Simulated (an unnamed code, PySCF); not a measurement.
For rock-salt MgSe, r²SCAN (PAW; the unnamed code) gives:

```
Property                   Value
------------------  ------------
lattice constant a       5.472 Å
bulk modulus            66.2 GPa
cohesive energy     3.58 eV/atom
```

Task: What does MP2 in PySCF (GTH pseudopotentials, Gaussian basis) give for the same quantities?

Result: 
- lattice constant a: 5.426 Å (falls by 0.8 %)
- bulk modulus: 73.3 GPa (grows by 11 %)
- cohesive energy: 3.94 eV/atom (goes up by 0.36 eV/atom)

For comparison: lattice constant a 5.46 Å (measured, room temperature, not corrected to a static lattice; as tabulated in Lucero et al. (2012), arXiv:1111.4515).

Changes are worked out from the printed values.

Unless a cell is named, each level is at its own relaxed cell (r²SCAN 20.48, MP2 19.97 Å³/atom).

The unnamed code's density-functional and Hartree–Fock values are scalar-relativistic unless marked +SOC, with PAW data made under PBE.
